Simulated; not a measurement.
# SiNH2+ (triplet): trial inputs and their diagnosis

3 inputs are run for SiNH2+ (triplet) as typed; the log has to tell whether the result can be used and what must change.

The runs use an electronic-structure code, Gaussian basis; the settings change from run to run.

19 further runs of the same task are left out: 8 that didn't finish, 11 set aside as unsound or not needed.

## Step 1: The geometry

The geometry is a PBE0/def2-TZVP stationary point (not a proven minimum) of the parent state, kept for this charge and spin.

4 atoms, charge 1, spin multiplicity 3.

Atoms are counted from 1 here; the program's logs count them from 0.

Bond lengths: Si1–N2 1.638 Å, Si1–H3 1.482 Å, Si1–H4 1.482 Å. Angles: N2–Si1–H3 122.4°, N2–Si1–H4 122.4°, H3–Si1–H4 115.2°.

## Step 2: Try 1

The input, in.yaml:

```yaml
crystal:
  periodic: [false, false, false]
  atoms:
    - {symbol: Si, position_ang: [0.000000, 0.000000, 0.483733]}
    - {symbol: N, position_ang: [0.000000, 0.000000, -1.153819]}
    - {symbol: H, position_ang: [0.000000, 1.251593, 1.277509]}
    - {symbol: H, position_ang: [0.000000, -1.251594, 1.277509]}
basis:
  gaussian: {orbitals: def2-SVP}
total_charge: 1
magnetization: {spin_polarized: false, initial_magnetization: 2}
correlation: {method: sc_nevpt2, electrons: outside_noble_gas, active_space: {window: {electrons: 2, orbitals: 3}}}
output: {forces: true}
```

On the command line:

```sh
$ dft run in.yaml --threads 1 --pin off --events-out ev --progress --plain --max-ram 2393MiB
```

What it wrote:

```text
Functional definition: HF
  name "HF"
  cite "Fock, Z. Phys. 61, 126 (1930) doi:10.1007/BF01340294"
  parent pbe
  exchange = exact_x
  correlation = 0
410 factors; integrals over basis functions are off by at most 1.1e-3 eV
mean field evaluation 1: about -9353.4313 eV, gradient 3.6e1 eV
mean field evaluation 2: about -9353.4322 eV, gradient 3.6e1 eV
mean field evaluation 4: about -9359.8640 eV, gradient 5.9e0 eV
mean field evaluation 8: about -9360.6317 eV, gradient 1.4e-1 eV
mean field evaluation 16: about -9359.7762 eV, gradient 3.2e-2 eV
mean field evaluation 32: about -9359.6394 eV, gradient 7.6e0 eV
mean field evaluation 64: about -9360.6318 eV, gradient 1.5e-6 eV
mean field -9360.63180515 eV, -343.9968739752 hartree, gradient 1.5e-6 eV, S^2 2.000000; 8 other end points of the search recorded, 0 dependent functions left out
reference -9360.63180515 eV, -343.9968739752 hartree; 12, 10 occupied and 30, 32 virtual orbitals, 410 factors
state -9360.63180515 eV, -343.9968739752 hartree
state -9360.63180515 eV, -343.9968739752 hartree; corrected -9365.36249993 eV, -344.1707238018 hartree
WARN: 1 active orbitals are nearly empty or full. The corrections depend on them more than the energy does, and are more stable in an active space without them
the calculation of the forces begins
Error: an active orbital is full or empty, and SC-NEVPT2 has no forces then: leave it out of the active space
```

It took 1.6 s on 1 thread of Arm Neoverse V1, shared host.

What is wrong: The run stopped with an error. It says: «an active orbital is full or empty, and SC-NEVPT2 has no forces then: leave it out of the active space». Cure: drop the forces, or choose an active space whose orbitals are all partly filled.

## Step 3: Try 2

The input, in.yaml:

```yaml
crystal:
  periodic: [false, false, false]
  atoms:
    - {symbol: Si, position_ang: [0.000000, 0.000000, 0.483733]}
    - {symbol: N, position_ang: [0.000000, 0.000000, -1.153819]}
    - {symbol: H, position_ang: [0.000000, 1.251593, 1.277509]}
    - {symbol: H, position_ang: [0.000000, -1.251594, 1.277509]}
basis:
  gaussian: {orbitals: cc-pVDZ}
total_charge: 1
magnetization: {spin_polarized: true, initial_magnetization: 2}
correlation: {method: ccsd_t, electrons: all}
charge: 1
```

The command is unchanged.

What it wrote:

```text
Error: YAML parse error: error: line 13 column 1: unknown field `charge`, expected one of crystal, accuracy, basis, kpoints, hamiltonian, magnetization, projection, total_charge, correlation, batch, efield, external_charges, scf, relax, neb, saddle, md, ramp, phonons, dielectric, real_time, elastic, magnetic_configurations, gw, evaluate, workflow, output, checkpoint, execution
  --> <input>:13:1
   |
11 | magnetization: {spin_polarized: true, initial_magnetization: 2}
12 | correlation: {method: ccsd_t, electrons: all}
13 | charge: 1
   | ^ unknown field `charge`, expected one of crystal, accuracy, basis, kpoints, hamiltonian, magnetization, projection, total_charge, correlation, batch, efield, external_charges, scf, relax, neb, saddle, md, ramp, phonons, dielectric, real_time, elastic, magnetic_configurations, gw, evaluate, workflow, output, checkpoint, execution
```

Run time: 0.03 s. Hardware: 1 thread of Arm Neoverse V1, shared host.

What is wrong: The run was refused. The input holds a key that the program doesn't read here. Cure: remove it or spell it as the reference does.

## Step 4: Try 3

The input, in.yaml:

```yaml
crystal:
  periodic: [false, false, false]
  atoms:
    - {symbol: Si, position_ang: [0.000000, 0.000000, 0.483733]}
    - {symbol: N, position_ang: [0.000000, 0.000000, -1.153819]}
    - {symbol: H, position_ang: [0.000000, 1.251593, 1.277509]}
    - {symbol: H, position_ang: [0.000000, -1.251594, 1.277509]}
basis:
  gaussian: {orbitals: cc-pVDZ}
total_charge: 1
magnetization: {spin_polarized: false, initial_magnetization: 2}
correlation: {method: ccsd_t, frozen_orbitals: {Si: 20}}
scf: {omitted_lower_state_checks: [cluster_reference]}
```

The command is unchanged.

What it wrote:

```text
Functional definition: HF
  name "HF"
  cite "Fock, Z. Phys. 61, 126 (1930) doi:10.1007/BF01340294"
  parent pbe
  exchange = exact_x
  correlation = 0
these checks for a lower state are left out or cut short: cluster_reference
Error: "frozen_orbitals" has no count for N
```

Run time: 0.03 s. Hardware: 1 thread of Arm Neoverse V1, shared host.

**Diagnosis.** The run was refused. The frozen-orbital counts are incomplete or too large. To mend it, leave frozen_orbitals out, or give each element a count that its core has.

## Step 5: How the runs ended

```
try                    level                ended                                                                                                   cause    time
  1     NEVPT2(2,3)/def2-SVP  stopped by an error  an active orbital is full or empty, and SC-NEVPT2 has no forces then: leave it out of the active space   1.6 s
  2   CCSD(T) on UHF/cc-pVDZ              refused                                                the input holds a key that the program doesn't read here  0.03 s
  3  CCSD(T) on ROHF/cc-pVDZ              refused                                                   the frozen-orbital counts are incomplete or too large  0.03 s
```

1 stopped by an error, 2 refused.
